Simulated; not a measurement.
# SiH− (triplet): correlated methods under varied settings at distance Si1–H2 = 1.682 Å

What do other methods and options give for SiH− (triplet) at this geometry, and how long do they take?

The runs use an electronic-structure code, Gaussian basis; the settings change from run to run.

13 further runs of the same task are left out: 1 for a known fault of the program, 8 that didn't finish, 4 set aside as unsound or not needed. Runs told in other sessions of the task aren't counted.

## (1) The geometry

The geometry derives from a PBE0/def2-TZVPD stationary point (not a proven minimum). One bond is set to the value named and the two fragments are kept rigid.

2 atoms, charge -1, spin multiplicity 3.

Atoms are counted from 1 here; the program's logs count them from 0.

Bond lengths: Si1–H2 1.682 Å.

As a file:

```xyz
2

Si    0.0000    0.0000    0.0000
H     0.0000    0.0000    1.6820
```

## (2) CCSD/STO-3G

in.yaml

```yaml
crystal:
  periodic: [false, false, false]
  atoms:
    - {symbol: Si, position_ang: [0.000000, 0.000000, 0.000000]}
    - {symbol: H, position_ang: [0.000000, 0.000000, 1.682000]}
basis:
  gaussian: {orbitals: STO-3G}
total_charge: -1
magnetization: {spin_polarized: false, initial_magnetization: 2}
hamiltonian: {xc: {name: PBE}}
correlation: {method: ccsd, electrons: outside_noble_gas}
scf: {lower_state_search: off}
```

Command:

```
$ dft run in.yaml --threads 1 --pin off --events-out ev --progress --plain --max-ram 2393MiB
```

The program printed (excerpt; [...] marks lines left out):

```text
Functional definition: PBE
  name "PBE"
  cite "Perdew, Burke & Ernzerhof, Phys. Rev. Lett. 77, 3865 (1996) doi:10.1103/PhysRevLett.77.3865"
  parent pbe
[...]
102 factors; integrals over basis functions are off by at most 1.1e-5 eV
[...]
mean field -7787.89127848 eV, -286.1997256620 hartree, gradient 1.1e-6 eV, S^2 2.000000; 0 other end points of the search recorded, 0 dependent functions left out
5 core orbitals not correlated: weight in the atoms' cores, before any rotation towards them, 0.999 or more for the frozen orbitals, at most 0.000 for the correlated occupied ones
reference -7777.46050498 eV, -285.8164018059 hartree; 4, 2 occupied and 1, 3 virtual orbitals, 102 factors
second order -0.42373409 eV of doubles, -0.08356841 eV of singles
cycle   1  -0.63995955 eV  change   -1.3e-1 eV  update   3.4e-2
[...]
cycle  10  -0.71298305 eV  change   -7.1e-6 eV  update   1.3e-6
Total energy: -7778.17348803 eV, -285.8426034496 hartree
Checks for a lower state left out: stability, starts, cluster_reference, orbital_swaps, neighbouring_geometries, increment
```

Run time: 0.21 s. Hardware: 1 thread of Arm Neoverse V1, shared host.

From the report: correlation -0.7130 eV; T1 0.019; largest double amplitude 0.11. The orbitals are Kohn-Sham ones, so correlation energy and T1 don't compare with those on Hartree-Fock orbitals.

## (3) BCCD(T) on ROHF/6-31G*

in.yaml

```yaml
crystal:
  periodic: [false, false, false]
  atoms:
    - {symbol: Si, position_ang: [0.000000, 0.000000, 0.000000]}
    - {symbol: H, position_ang: [0.000000, 0.000000, 1.682000]}
basis:
  gaussian: {orbitals: "6-31G*", point_charges: [{charge: -1.00, position_ang: [3.505, -0.379, 0.630]}]}
total_charge: -1
magnetization: {spin_polarized: false, initial_magnetization: 2}
correlation: {method: bccd_t, electrons: valence}
scf: {omitted_lower_state_checks: [cluster_reference]}
output: {forces: true}
```

Launched as before.

The program printed (excerpt; [...] marks lines left out):

```text
Functional definition: HF
  name "HF"
  cite "Fock, Z. Phys. 61, 126 (1930) doi:10.1007/BF01340294"
  parent pbe
[...]
197 factors; integrals over basis functions are off by at most 1.0e-3 eV
[...]
mean field -7871.77296011 eV, -289.2823206047 hartree, gradient 2.1e-6 eV, S^2 2.000000; 0 other end points of the search recorded, 0 dependent functions left out
5 core orbitals not correlated: weight in the atoms' cores, before any rotation towards them, 1.000 or more for the frozen orbitals, at most 0.000 for the correlated occupied ones
reference -7871.77296011 eV, -289.2823206047 hartree; 4, 2 occupied and 12, 14 virtual orbitals, 197 factors
second order -1.59540116 eV of doubles, -0.06828503 eV of singles
cycle   1  -2.03461757 eV  change   -3.7e-1 eV  update   5.4e-2
[...]
cycle  11  -2.17719782 eV  change   -1.4e-6 eV  update   1.4e-6
perturbative correction -0.04723401 eV, -0.0017358178 hartree
[...]
Total energy: -7873.99739194 eV, -289.3640669667 hartree
Atom 0 at     0.000000     0.000000     0.000000 Å, force    -0.846562     0.091540     0.850983 eV/Å
Atom 1 at     0.000000     0.000000     1.682000 Å, force     0.011012    -0.001191    -1.006452 eV/Å
Dipole moment:     0.284424    -0.030755     0.077267 e Å
Checks for a lower state left out: cluster_reference
```

Wall time 0.42 s (1 thread of Arm Neoverse V1, shared host).

From the report: correlation -2.2244 eV; largest double amplitude 0.09.

## (4) CCSDT(Q) on ROHF/aug-cc-pVDZ

in.yaml

```yaml
crystal:
  periodic: [false, false, false]
  atoms:
    - {symbol: Si, position_ang: [0.000000, 0.000000, 0.000000]}
    - {symbol: H, position_ang: [0.000000, 0.000000, 1.682000]}
basis:
  gaussian: {orbitals: aug-cc-pVDZ}
total_charge: -1
magnetization: {spin_polarized: false, initial_magnetization: 2}
correlation: {method: ccsdt_q, electrons: outside_noble_gas}
scf: {lower_state_search: off}
```

The command is unchanged.

The program printed (excerpt; [...] marks lines left out):

```text
Functional definition: HF
  name "HF"
  cite "Fock, Z. Phys. 61, 126 (1930) doi:10.1007/BF01340294"
  parent pbe
[...]
605 factors; integrals over basis functions are off by at most 2.3e-7 eV
[...]
mean field -7876.34798707 eV, -289.4504497445 hartree, gradient 2.0e-6 eV, S^2 2.000000; 0 other end points of the search recorded, 0 dependent functions left out
5 core orbitals not correlated: weight in the atoms' cores, before any rotation towards them, 1.000 or more for the frozen orbitals, at most 0.000 for the correlated occupied ones
reference -7876.34798707 eV, -289.4504497445 hartree; 4, 2 occupied and 27, 29 virtual orbitals, 605 factors
second order -2.34627381 eV of doubles, -0.06699869 eV of singles
cycle   1  -2.86957305 eV  change   -4.5e-1 eV  update   6.7e-2
[...]
cycle  16  -3.15473637 eV  change    2.8e-7 eV  update   5.9e-7
perturbative correction -0.00451371 eV, -0.0001658759 hartree
Total energy: -7879.50723716 eV, -289.5665500438 hartree
Checks for a lower state left out: stability, starts, cluster_reference, orbital_swaps, neighbouring_geometries, increment
```

It took 3.5 s on 1 thread of Arm Neoverse V1, shared host.

From the report: correlation -3.1593 eV; T1 0.023; largest double amplitude 0.08.

## (5) NEVPT2(4,3)/STO-3G

in.yaml

```yaml
crystal:
  periodic: [false, false, false]
  atoms:
    - {symbol: Si, position_ang: [0.000000, 0.000000, 0.000000]}
    - {symbol: H, position_ang: [0.000000, 0.000000, 1.682000]}
basis:
  gaussian: {orbitals: STO-3G, point_charges: [{charge: -0.50, position_ang: [3.077, 0.493, 0.291]}]}
total_charge: -1
magnetization: {spin_polarized: false, initial_magnetization: 2}
correlation: {method: sc_nevpt2, electrons: outside_noble_gas, active_space: {window: {electrons: 4, orbitals: 3}}}
```

Same command.

The program printed:

```text
Functional definition: HF
  name "HF"
  cite "Fock, Z. Phys. 61, 126 (1930) doi:10.1007/BF01340294"
  parent pbe
  exchange = exact_x
  correlation = 0
102 factors; integrals over basis functions are off by at most 1.1e-5 eV
mean field evaluation 1: about -7775.3526 eV, gradient 2.7e0 eV
mean field evaluation 2: about -7775.3589 eV, gradient 2.7e0 eV
mean field evaluation 4: about -7775.4041 eV, gradient 5.6e-2 eV
mean field evaluation 8: about -7775.4042 eV, gradient 9.0e-7 eV
mean field -7775.40422317 eV, -285.7408348431 hartree, gradient 9.0e-7 eV, S^2 2.000000; 0 other end points of the search recorded, 0 dependent functions left out
reference -7775.40422317 eV, -285.7408348431 hartree; 9, 7 occupied and 1, 3 virtual orbitals, 102 factors
state -7775.40422317 eV, -285.7408348431 hartree
state -7775.40422317 eV, -285.7408348431 hartree; corrected -7775.77804767 eV, -285.7545726403 hartree
WARN: 1 active orbitals are nearly empty or full. The corrections depend on them more than the energy does, and are more stable in an active space without them
Total energy: -7775.77804767 eV, -285.7545726403 hartree
```

Run time: 0.06 s. Hardware: 1 thread of Arm Neoverse V1, shared host.

From the report: 9 determinants; active occupations 2.00, 1.00, 1.00. The report marks this result as in doubt.

## (6) HF (UHF)/6-31G*

in.yaml

```yaml
crystal:
  periodic: [false, false, false]
  atoms:
    - {symbol: Si, position_ang: [0.000000, 0.000000, 0.000000]}
    - {symbol: H, position_ang: [0.000000, 0.000000, 1.682000]}
basis:
  gaussian: {orbitals: "6-31G*", point_charges: [{charge: 0.50, position_ang: [4.892, 0.680, 0.080]}]}
total_charge: -1
magnetization: {spin_polarized: true, initial_magnetization: 2}
hamiltonian: {xc: hf}
accuracy: high
output: {forces: true, orbitals: {seedname: orbitals}}
```

Same command.

The program printed:

```text
Functional definition: HF
  name "HF"
  cite "Fock, Z. Phys. 61, 126 (1930) doi:10.1007/BF01340294"
  parent pbe
  exchange = exact_x
  correlation = 0
327 factors; integrals over basis functions are off by at most 6.6e-9 eV
mean field evaluation 1: about -7876.6199 eV, gradient 5.9e0 eV
mean field evaluation 2: about -7876.6213 eV, gradient 5.9e0 eV
mean field evaluation 4: about -7877.1164 eV, gradient 7.6e-1 eV
mean field evaluation 8: about -7877.1287 eV, gradient 2.7e-3 eV
mean field -7877.12871042 eV, -289.4791407985 hartree, gradient 7.2e-8 eV, S^2 2.022106; 0 other end points of the search recorded, 0 dependent functions left out
the calculation of the forces begins
reference -7877.12871042 eV, -289.4791407985 hartree; 9, 7 occupied and 12, 14 virtual orbitals, 327 factors
Total energy: -7877.12871042 eV, -289.4791407985 hartree
Atom 0 at     0.000000     0.000000     0.000000 Å, force     0.298113     0.041438     1.325049 eV/Å
Atom 1 at     0.000000     0.000000     1.682000 Å, force    -0.000256    -0.000036    -1.320090 eV/Å
Dipole moment:    -0.088807    -0.012344     0.019124 e Å
```

It took 0.21 s on 1 thread of Arm Neoverse V1, shared host.

From the report: ⟨S²⟩ of the determinant 2.022 (pure triplet: 2.00).

## (7) MRCISD+Q(relaxed)(4,4)/def2-SVP

in.yaml

```yaml
crystal:
  periodic: [false, false, false]
  atoms:
    - {symbol: Si, position_ang: [0.000000, 0.000000, 0.000000]}
    - {symbol: H, position_ang: [0.000000, 0.000000, 1.682000]}
basis:
  gaussian: {orbitals: def2-SVP}
total_charge: -1
magnetization: {spin_polarized: false, initial_magnetization: 2}
correlation: {method: fic_mrcisd_q_relaxed, electrons: outside_noble_gas, active_space: {window: {electrons: 4, orbitals: 4}, states: [{multiplicity: 3, weights: [1, 1]}, {multiplicity: 5, weights: [1]}]}}
accuracy: high
scf: {lower_state_search: light}
```

Same command.

The program printed (excerpt; [...] marks lines left out):

```text
Functional definition: HF
  name "HF"
  cite "Fock, Z. Phys. 61, 126 (1930) doi:10.1007/BF01340294"
  parent pbe
[...]
336 factors; integrals over basis functions are off by at most 3.4e-9 eV
[...]
mean field -7873.33908642 eV, -289.3398746849 hartree, gradient 1.1e-8 eV, S^2 2.000000; 0 other end points of the search recorded, 0 dependent functions left out
reference -7873.33908642 eV, -289.3398746849 hartree; 9, 7 occupied and 14, 16 virtual orbitals, 336 factors
state -7873.55697416 eV, -289.3478819117 hartree
state -7869.81456446 eV, -289.2103508922 hartree
contracted CI cycle   1: correlation 0.00000000 eV, 0.0000000000 hartree, residual 1.03e1 eV
contracted CI cycle   2: correlation -2.25339589 eV, -0.0828107716 hartree, residual 1.63e0 eV
contracted CI cycle   3: correlation -2.32940599 eV, -0.0856040912 hartree, residual 5.12e-1 eV
[...]
contracted CI cycle   7: correlation -2.08094588 eV, -0.0764733505 hartree, residual 7.48e-3 eV
contracted CI cycle   8: correlation -2.08094743 eV, -0.0764734075 hartree, residual 2.04e-3 eV
contracted CI cycle   9: correlation -2.08094757 eV, -0.0764734125 hartree, residual 6.07e-4 eV
contracted CI cycle  10: correlation -2.08094758 eV, -0.0764734131 hartree, residual 2.37e-4 eV
contracted CI cycle  11: correlation -2.08094758 eV, -0.0764734131 hartree, residual 7.68e-5 eV
contracted CI cycle  12: correlation -2.08094758 eV, -0.0764734131 hartree, residual 1.79e-5 eV
contracted CI cycle  13: correlation -2.08094758 eV, -0.0764734131 hartree, residual 4.39e-6 eV
contracted CI cycle  14: correlation -2.08094758 eV, -0.0764734131 hartree, residual 1.15e-6 eV
contracted CI cycle  15: correlation -2.08094758 eV, -0.0764734131 hartree, residual 3.08e-7 eV
state -7869.10785827 eV, -289.1843799185 hartree; corrected -7871.35088996 eV, -289.2668098128 hartree
Total energy: -7873.30783996 eV, -289.3387263987 hartree
```

Wall time 0.84 s (1 thread of Arm Neoverse V1, shared host).

From the report: 20 determinants; active occupations (of the averaged states) 1.35, 1.28, 1.00, 0.37.

## (8) CCSDT(Q) on UHF/def2-SVP

in.yaml

```yaml
crystal:
  periodic: [false, false, false]
  atoms:
    - {symbol: Si, position_ang: [0.000000, 0.000000, 0.000000]}
    - {symbol: H, position_ang: [0.000000, 0.000000, 1.682000]}
basis:
  gaussian: {orbitals: def2-SVP}
total_charge: -1
magnetization: {spin_polarized: true, initial_magnetization: 2}
correlation: {method: ccsdt_q, electrons: outside_noble_gas}
output: {forces: true}
```

Same command.

The program printed (excerpt; [...] marks lines left out):

```text
Functional definition: HF
  name "HF"
  cite "Fock, Z. Phys. 61, 126 (1930) doi:10.1007/BF01340294"
  parent pbe
[...]
329 factors; integrals over basis functions are off by at most 1.0e-7 eV
[...]
mean field -7873.48489024 eV, -289.3452328766 hartree, gradient 2.4e-6 eV, S^2 2.028262; 0 other end points of the search recorded, 0 dependent functions left out
5 core orbitals not correlated: weight in the atoms' cores, before any rotation towards them, 1.000 or more for the frozen orbitals, at most 0.000 for the correlated occupied ones
reference -7873.48489024 eV, -289.3452328766 hartree; 4, 2 occupied and 14, 16 virtual orbitals, 329 factors
second order -1.87948634 eV of doubles, -0.00000000 eV of singles
cycle   1  -2.27802210 eV  change   -4.0e-1 eV  update   6.0e-2
[...]
cycle  14  -2.52821699 eV  change   -2.9e-7 eV  update   3.6e-7
perturbative correction -0.00101377 eV, -0.0000372553 hartree
[...]
Total energy: -7876.01412100 eV, -289.4381803925 hartree
Atom 0 at     0.000000     0.000000     0.000000 Å, force    -0.000000     0.000000     1.038232 eV/Å
Atom 1 at     0.000000     0.000000     1.682000 Å, force    -0.000000    -0.000000    -1.038232 eV/Å
Dipole moment:     0.000000    -0.000000    -0.062487 e Å
```

It took 5.5 s on 1 thread of Arm Neoverse V1, shared host.

From the report: ⟨S²⟩ of the determinant 2.028 (pure triplet: 2.00); correlation -2.5292 eV; T1 0.020; largest double amplitude 0.10.

## (9) MRCISD+Q(6,6)/cc-pVDZ

in.yaml

```yaml
crystal:
  periodic: [false, false, false]
  atoms:
    - {symbol: Si, position_ang: [0.000000, 0.000000, 0.000000]}
    - {symbol: H, position_ang: [0.000000, 0.000000, 1.682000]}
basis:
  gaussian: {orbitals: cc-pVDZ}
total_charge: -1
magnetization: {spin_polarized: false, initial_magnetization: 2}
correlation: {method: fic_mrcisd_q, electrons: outside_noble_gas, active_space: {window: {electrons: 6, orbitals: 6}}}
```

The command is unchanged.

The program printed (excerpt; [...] marks lines left out):

```text
Functional definition: HF
  name "HF"
  cite "Fock, Z. Phys. 61, 126 (1930) doi:10.1007/BF01340294"
  parent pbe
[...]
229 factors; integrals over basis functions are off by at most 1.6e-3 eV
[...]
mean field -7875.99073788 eV, -289.4373210787 hartree, gradient 2.4e-6 eV, S^2 2.000000; 0 other end points of the search recorded, 0 dependent functions left out
reference -7875.99073788 eV, -289.4373210787 hartree; 9, 7 occupied and 14, 16 virtual orbitals, 229 factors
state -7876.82136651 eV, -289.4678461181 hartree
contracted CI cycle   1: correlation 0.00000000 eV, 0.0000000000 hartree, residual 8.91e0 eV
contracted CI cycle   2: correlation -1.83631198 eV, -0.0674832207 hartree, residual 1.65e0 eV
contracted CI cycle   3: correlation -1.90026384 eV, -0.0698334081 hartree, residual 3.72e-1 eV
contracted CI cycle   4: correlation -1.90330418 eV, -0.0699451384 hartree, residual 9.67e-2 eV
contracted CI cycle   5: correlation -1.90349596 eV, -0.0699521863 hartree, residual 2.62e-2 eV
contracted CI cycle   6: correlation -1.90350941 eV, -0.0699526805 hartree, residual 5.99e-3 eV
contracted CI cycle   7: correlation -1.90351008 eV, -0.0699527052 hartree, residual 1.34e-3 eV
contracted CI cycle   8: correlation -1.90351012 eV, -0.0699527066 hartree, residual 3.26e-4 eV
state -7876.82136651 eV, -289.4678461181 hartree; corrected -7878.82508436 eV, -289.5414813909 hartree
Total energy: -7878.82508436 eV, -289.5414813909 hartree
```

Run time: 0.69 s. Hardware: 1 thread of Arm Neoverse V1, shared host.

From the report: 104 determinants; active occupations 1.98, 1.96, 1.00, 1.00, 0.05, 0.01.

## (10) CCSD on UHF/aug-cc-pVDZ

in.yaml

```yaml
crystal:
  periodic: [false, false, false]
  atoms:
    - {symbol: Si, position_ang: [0.000000, 0.000000, 0.000000]}
    - {symbol: H, position_ang: [0.000000, 0.000000, 1.682000]}
basis:
  gaussian: {orbitals: aug-cc-pVDZ}
total_charge: -1
magnetization: {spin_polarized: true, initial_magnetization: 2}
correlation: {method: ccsd, electrons: all}
scf: {lower_state_search: light}
```

The command is unchanged.

The program printed (excerpt; [...] marks lines left out):

```text
Functional definition: HF
  name "HF"
  cite "Fock, Z. Phys. 61, 126 (1930) doi:10.1007/BF01340294"
  parent pbe
[...]
363 factors; integrals over basis functions are off by at most 9.5e-4 eV
[...]
mean field -7876.48754485 eV, -289.4555783982 hartree, gradient 1.4e-6 eV, S^2 2.030527; 2 other end points of the search recorded, 0 dependent functions left out
determinant -7876.48754485 eV, -289.4555783982 hartree, with singles and doubles -7879.54564617 eV, -289.5679615488 hartree
determinant -7874.37744655 eV, -289.3780337159 hartree, with singles and doubles -7877.33893024 eV, -289.4868662344 hartree
determinant -7873.72160046 eV, -289.3539318166 hartree, with singles and doubles -7876.60347651 eV, -289.4598388082 hartree
reference -7876.48754485 eV, -289.4555783982 hartree; 9, 7 occupied and 27, 29 virtual orbitals, 363 factors
second order -2.41777630 eV of doubles, -0.00000000 eV of singles
cycle   1  -3.05805948 eV  change    4.2e-5 eV  update   5.3e-4
[...]
cycle   6  -3.05809793 eV  change   -1.1e-5 eV  update   4.5e-6
Total energy: -7879.54564277 eV, -289.5679614241 hartree
```

Wall time 1.4 s (1 thread of Arm Neoverse V1, shared host).

From the report: ⟨S²⟩ of the determinant 2.031 (pure triplet: 2.00); correlation -3.0581 eV; T1 0.014; largest double amplitude 0.07.

## (11) All runs side by side

Where basis and cores are those of an earlier FCI/aug-cc-pVDZ run (-7879.5084 eV), and the records show the same count of frozen orbitals and kind of state, the miss against it is given; a blank cell means that this couldn't be shown. † marks a result that the program doubts.

| level | correlated | functions | energy (eV) | from FCI (meV) | time |
| --- | --- | --- | --- | --- | --- |
| CCSD/STO-3G (on PBE orbitals) | outside noble gas | 10 | -7778.1735 |  | 0.21 s |
| BCCD(T) on ROHF/6-31G* (beside a point charge) | valence | 21 | -7873.9974 |  | 0.42 s |
| CCSDT(Q) on ROHF/aug-cc-pVDZ | outside noble gas | 36 | -7879.5072 | 1.1 | 3.5 s |
| NEVPT2(4,3)/STO-3G (beside a point charge) † | outside noble gas | 10 | -7775.7780 |  | 0.06 s |
| HF (UHF)/6-31G* (beside a point charge) |  | 21 | -7877.1287 |  | 0.21 s |
| MRCISD+Q(relaxed)(4,4)/def2-SVP (mean of several states) | outside noble gas | 23 | -7873.3078 |  | 0.84 s |
| CCSDT(Q) on UHF/def2-SVP | outside noble gas | 23 | -7876.0141 |  | 5.5 s |
| MRCISD+Q(6,6)/cc-pVDZ | outside noble gas | 23 | -7878.8251 |  | 0.69 s |
| CCSD on UHF/aug-cc-pVDZ | all | 36 | -7879.5456 |  | 1.4 s |

## (12) Summary of results

```
quantity                                                 value
    runs                                                     9
quickest  NEVPT2(4,3)/STO-3G (beside a point charge) †, 0.06 s
 slowest                       CCSDT(Q) on UHF/def2-SVP, 5.5 s
```

**Reading.** Total energies in different bases, with other cores or another treatment of relativity can't be set against each other. CCSDT(Q) on UHF/def2-SVP took 92 times as long as NEVPT2(4,3)/STO-3G (beside a point charge) †; the jobs differ in more than the method.
